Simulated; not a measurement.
With DFT-r²SCAN with PAW potentials, CsPbCl$_{3}$ in the cubic perovskite structure (Pm-3m) relaxes to a = 5.671 Å. Cs has 12 nearest neighbours from 4.01 Å (cuboctahedral); Pb has 6 nearest neighbours from 2.84 Å (octahedral). Against the elements it lies at -1.70 eV/atom, with no fitted shifts.

It is gapped at this level: 2.45 eV (direct). The valence maximum lies at R and the conduction minimum at R. HSE06 on the same cell gives 2.75 eV. Gap from r²SCAN with spin–orbit coupling: 1.17 eV. The hole mass is 0.21 mₑ (isotropic).

An equation-of-state fit gives a bulk modulus of 24.8 GPa. Bader charges are Cs +0.91, Pb +1.32, Cl -0.74 e.

Measured, for comparison: a (Å) 5.605 [high temperature; as given in Roberto L. Moreira, Anderson Dias, Journal of Physics and Chemistry of Solids (2007), arXiv:cond-mat/0703451] against 5.671. The calculation is for a static lattice.

This is a known high-temperature phase of the composition, computed here at zero pressure and temperature. The cell was relaxed with r²SCAN under the symmetry of its start; whether a distortion lowers the energy is not shown. The references are the lowest solids computed at this level, not always the standard phases (solids in place of the gases). Spin–orbit coupling is left out wherever it is not named.

Potentials: the later of the program's two PAW sets.
